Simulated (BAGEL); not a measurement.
# CH3F (SMILES CF): HF/3-21G

Wanted: a single-point energy of CH3F. 

The calculation is run with BAGEL 1.2.2.

7 further runs of the same task are left out: 7 that didn't finish.

**The experiment to reproduce.**

From NIST CCCBDB, for the gas: dipole moment 1.85 D.

The results are compared with them further down.

**1. The molecule**

The species is CH3F (5 atoms), meant as a singlet with charge 0. As SMILES, `CF`. The shape is that of a PBE0-D4/def2-TZVP optimisation.

Bond lengths: C1–F2 1.376 Å, C1–H3 1.092 Å, C1–H4 1.092 Å, C1–H5 1.092 Å. Angles: F2–C1–H3 109.1°, F2–C1–H4 109.1°, F2–C1–H5 109.1°, H3–C1–H4 109.9°, H3–C1–H5 109.9°, H4–C1–H5 109.9°.

**2. A single-point energy at HF/3-21G**

Contents of hf.json:

```json
{ "bagel" : [

{
  "title" : "molecule",
  "basis" : "3-21g",
  "df_basis" : "qzvpp-jkfit",
  "angstrom" : "false",
  "geometry" : [
    { "atom" : "C", "xyz" : [ -0.09580911,  0.06217199,  0.01473986 ] },
    { "atom" : "F", "xyz" : [  2.06754935, -1.34265041, -0.31860782 ] },
    { "atom" : "H", "xyz" : [ -1.73609139, -1.18466931, -0.10960412 ] },
    { "atom" : "H", "xyz" : [ -0.19804330,  1.50422200, -1.45886857 ] },
    { "atom" : "H", "xyz" : [ -0.03741658,  0.96092573,  1.87215167 ] }
  ]
},
{ "title" : "hf", "df" : "false" },
{ "title" : "print", "file" : "orbitals.molden", "orbitals" : "true" }

]}
```

The run is started by

```console
$ BAGEL_NUM_THREADS=1 BAGEL hf.json > hf.out
```

Log:

```text
* using 1 threads per process

  ===============================================================
  ===============================================================

  *** Geometry ***

  { "atom" : "C", "xyz" : [     -0.095809,      0.062172,      0.014740 ] },
  { "atom" : "F", "xyz" : [      2.067549,     -1.342650,     -0.318608 ] },
  { "atom" : "H", "xyz" : [     -1.736091,     -1.184669,     -0.109604 ] },
  { "atom" : "H", "xyz" : [     -0.198043,      1.504222,     -1.458869 ] },
  { "atom" : "H", "xyz" : [     -0.037417,      0.960926,      1.872152 ] },

  Number of auxiliary basis functions:      206

  Since a DF basis is specified, we compute 2- and 3-index integrals:
    o Being stored without compression. Storage requirement is 0.001 GB

  Number of basis functions:       24
  Number of electrons      :       18

    * METHOD: MOLECULE                             0.03

  *** RHF ***

  === Nuclear Repulsion ===
    37.4512501303

      * DIIS with orbital gradients will be used.

  === RHF iteration (3-21g) ===
      0       -136.02664857          0.05607808           0.00
      1       -138.15496194          0.05066405           0.01
      2       -138.26610320          0.01515248           0.01
      3       -138.28058753          0.00189010           0.01
      4       -138.28084517          0.00119641           0.00
      5       -138.28092175          0.00014394           0.00
      6       -138.28092431          0.00002250           0.00
      7       -138.28092438          0.00000498           0.00
      8       -138.28092439          0.00000167           0.00
      9       -138.28092439          0.00000049           0.00
     10       -138.28092439          0.00000010           0.00
     11       -138.28092439          0.00000003           0.00
     12       -138.28092439          0.00000001           0.00
    * SCF iteration converged.

    * Permanent dipole moment:
           (    0.729484,    -0.473677,    -0.112408) a.u.

    * METHOD: HF                                   0.10

    * METHOD: PRINT                                0.00

  ===============================================================
```

Wall time 0.26 s (1 thread of Arm Neoverse V1, shared host).

**3. Summary of results**

Level: HF/3-21G.

| quantity | value |
| --- | --- |
| total energy | -138.28092 Eh |
| dipole moment | 2.23 D |
| HOMO energy | -13.94 eV |
| LUMO energy | 7.51 eV |
| HOMO–LUMO gap | 21.45 eV |

In words: Experiment gives 1.85 D for the dipole moment (NIST CCCBDB), so the computed value is 0.38 D (20 %) too high.
